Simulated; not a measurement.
Cu, first-principles data

Cu (fcc (Cu type), space group No. 225), a = 3.6279 Å, b = 3.6279 Å, c = 3.6279 Å, α = 90.00°, β = 90.00°, γ = 90.00°; the cell used has 1 atom.

Space group Fm-3m (No. 225), fcc (Cu type); conventional cell a = b = c = 3.628 Å, α = β = γ = 90.00°.

Method: DFT-PBE with PAW potentials. Structure relaxed to zero pressure with the same functional. Other levels are named where they apply.

**Cell and energy**

- Volume per atom = 11.94 Å³
- Density = 8.84 g/cm³

**Electronic structure**

* **Electronic character**: metallic (no gap)
* **Density of states at the Fermi level**: 0.31 states/eV per atom (mean over ±0.08 eV)

Measured values beside these (the calculation is for a static lattice, so differences also hold thermal and zero-point effects unless the basis says static lattice):

```tsv
quantity	measured	PBE	basis and source
a (Å)	3.595	3.628	static lattice; 0 K; as given in Gábor I. Csonka, John P. Perdew, Adrienn Ruzsinszky et al., Physical Review B (2009), arXiv:0903.4037
```

The cell was relaxed with PBE under the symmetry of its start. The run is not spin-polarised.

Potentials: the earlier of the program's two PAW sets.
